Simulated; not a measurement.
According to the unnamed program at the PBEsol level (PAW), SrO in the rock salt structure (Fm-3m) relaxes to a = 5.122 Å. Sr has 6 nearest neighbours from 2.56 Å (octahedral); O has 6 nearest neighbours from 2.56 Å (octahedral). Against the elements it lies at -2.78 eV/atom, with no fitted shifts.

The Kohn–Sham gap is 3.20 eV (indirect). The valence maximum lies at Γ and the conduction minimum at X (3 equivalent valleys). The screened hybrid HSE06 puts the gap at 4.79 eV. Gap from PBEsol with spin–orbit coupling: 3.18 eV. Electrons at the band edge weigh 0.39, 0.39, 1.2 mₑ (principal values).

An equation-of-state fit gives a bulk modulus of 93.8 GPa. The relaxed-ion elastic constants in GPa are C11 = 184, C12 = 48.8, C44 = 54.7. The elastic constants imply a Debye temperature near 439 K. Perturbation theory gives ε∞ = 3.87. Born charges are Sr +2.46, O -2.46 e.

Measured, for comparison: a (Å) 5.160 [room temperature; 300 K; as given in Juan A. Santana, Jaron T. Krogel, Paul R. C. Kent et al., The Journal of Chemical Physics (2016), arXiv:1608.06321] against 5.122; B₀ (GPa) 91.0 [room temperature; 300 K; as given in Juan A. Santana, Jaron T. Krogel, Paul R. C. Kent et al., The Journal of Chemical Physics (2016), arXiv:1608.06321] against 93.8; K_Hill (GPa) 91.2 [temperature not stated; as given in Cormac Toher, Corey Oses, Jose J. Plata et al., Physical Review Materials (2017), arXiv:1611.05714] against 93.8. The calculation is for a static lattice.

The PBEsol relaxation kept the symmetry of its start. The references are the lowest solids computed at this level, not always the standard phases (solids in place of the gases). Spin–orbit coupling is left out wherever it is not named.

Potentials: the later of the program's two PAW sets.
